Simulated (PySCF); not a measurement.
**methyl isopropyl ketone (C5H10O): NMR shifts**

Aim: predict the NMR shifts of methyl isopropyl ketone (C5H10O) (`CC(=O)C(C)C`).

Computed with PySCF 2.14.0, with density-fitted response routines of our own, on a single molecule in the gas phase. Atoms count from 0, in the outputs and in this text.

### 1 Starting geometry

16 atoms, charge 0, multiplicity 1; geometry from: GFN2-xTB.

Bonds of the start (Å): C0–C1 1.51, C1–O2 1.20, C1–C3 1.52, C3–C4 1.53, C3–C5 1.53, C0–H6 1.09, C0–H7 1.09, C0–H8 1.09, C3–H9 1.09, C4–H10 1.09, C4–H11 1.09, C4–H12 1.09, C5–H13 1.09, C5–H14 1.09, C5–H15 1.09.

### 2 Shielding tensors: PBE0/pcSseg-1

What the job is given:

```
{"job": {"kind": "nmr", "xc": "PBE0", "basis": "pcSseg-1"}, "charge": 0, "multiplicity": 1}
C      2.129330     0.242951    -0.159486
C      0.892035    -0.430920     0.379545
O      0.922887    -1.208362     1.298094
C     -0.401459    -0.032169    -0.318379
C     -1.397803    -1.188063    -0.312138
C     -0.976293     1.174894     0.432302
H      2.376988    -0.205413    -1.120769
H      1.951200     1.303553    -0.318271
H      2.964736     0.101630     0.521134
H     -0.177288     0.264267    -1.347848
H     -1.560722    -1.528087     0.707462
H     -2.348384    -0.873911    -0.736403
H     -1.014836    -2.023815    -0.893179
H     -1.898634     1.502731    -0.041559
H     -0.276432     2.007654     0.435629
H     -1.192923     0.902004     1.462454
```

With the program's defaults for keys left out, this is: GIAO PBE0/pcSseg-1 NMR shielding, non-relativistic, gas phase.

Command:

```console
OMP_NUM_THREADS=1 python probes_run.py task.json out
```

This one command runs all jobs of the session in turn.

What will the session give for the following? 13C shifts against TMS (PBE0/pcSseg-1, means over atoms taken as alike); 1H shifts against TMS (PBE0/pcSseg-1, means over atoms taken as alike); 17O shifts against H2O (PBE0/pcSseg-1). Wanted: 13C shifts against TMS; 1H shifts against TMS; 17O shifts against H2O.

The runs gave:

| quantity | value |
| --- | --- |
| 13C shifts against TMS (PBE0/pcSseg-1, means over atoms taken as alike) | 217.1, 43.9, 31.5, 20.7 ppm |
| 1H shifts against TMS (PBE0/pcSseg-1, means over atoms taken as alike) | 2.47, 2.18, 1.08 ppm |
| 17O shifts against H2O (PBE0/pcSseg-1) | 652.6 ppm |
| measured, and computed on the same scale | C3 δ 41.6, 43.9; C4 δ 18.2, 20.7; H9 δ 2.58, 2.47; H10 δ 1.11, 1.08 ppm |

C1 (ketone carbonyl carbon) lies farthest downfield among carbon, at 217.1 ppm; the double bond to the heteroatom, with no lone-pair donor beside it, deshields it most. The most deshielded hydrogen is H9 (hydrogen on an sp3 CH α to a carbonyl), at 2.47 ppm: α to C=O. At PBE0/pcSseg-1: The widest tensor belongs to O2: span 1269 ppm, with a paramagnetic part of -718 ppm. Against the measured 13C shifts the unscaled results are off by 2.4 ppm on average (signed mean +2.4, 2 signals). Against the measured 1H shifts the unscaled results are off by 0.07 ppm on average (signed mean -0.07, 2 signals). Vibration, temperature and solvent are missing from the calculation, and it holds one conformer, so part of the miss against the measured shifts is not the functional's.

**Sources of the measured values.**

From Pretsch, Buehlmann, Badertscher, Structure Determination of Organic Compounds, 4th ed. (2009), for a solution: 13C shift of C3 against TMS 41.6 ppm; 13C shift of C4, C5 against TMS 18.2 ppm; 1H shift of H9 against TMS 2.58 ppm; 1H shift of H10, H11, H12, H13, H14, H15 against TMS 1.11 ppm.

Cost: the PBE0/pcSseg-1 NMR shielding run behind this (16 atoms in its input) took 16 s (wall time) on one thread (processor not recorded).
